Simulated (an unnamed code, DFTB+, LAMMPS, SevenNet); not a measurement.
How well does each level of theory give the elastic constant C33 of α-quartz (SiO2)?

Reference value: 105 GPa (measured, 298 K, not corrected to a static lattice, C14's sign depends on the axes; as tabulated in Xie et al. (2023), arXiv:2212.00284).

```csv
level (code),value (GPa),cell (Å³/atom)
"ionic model bks1990 (rigid ions, LAMMPS)",113,12.64
DFTB Si–O set cp2k-nonscc-sid (DFTB+),71.3,12.29
SevenNet-l3i5,87.5,13.42
LDA (unnamed code),89.4,12.56
PBE (unnamed code),?,12.56
r²SCAN (unnamed code),106,12.62
HSE06 (unnamed code),?,13.07
```

Task: Complete the blanks.

Result: 
- PBE (unnamed code), value (GPa): 111
- HSE06 (unnamed code), value (GPa): 94.0

Differences against the reference: ionic model bks1990 +7.6 %, DFTB Si–O set cp2k-nonscc-sid -32 %, SevenNet-l3i5 -16.7 %, LDA -14.9 %, PBE +5.7 %, r²SCAN +1.0 %, HSE06 -10.5 %.

The reference is not for a static lattice or low temperature, so close values are not ranked against it. Off by more than 25 %, or 35 % on the side where a correction would as a rule narrow the miss (bounds picked here): DFTB Si–O set cp2k-nonscc-sid (-32 %).

The measured value isn't corrected to a static lattice, so vibrations enter the comparison. A static lattice is as a rule stiffer than a warm one, by over a tenth in soft solids.  DFTB Si–O set cp2k-nonscc-sid: this tight-binding set is not self-consistent in the charges. Values are at the level's own equilibrium cell; LDA at the measured cell; PBE at the measured cell. Cutoffs differ between the levels. The unnamed code's density-functional and Hartree–Fock values are scalar-relativistic unless marked +SOC, with PAW data made under PBE.

Empirical potentials (ionic model bks1990) are fitted to chosen data: where that held the value shown, agreement is built in, and what lay outside the fit can be far off. Machine-learned potentials (SevenNet-l3i5) are trained on DFT data: a solid inside that data is no test of them.

Differences are worked out from the printed values.
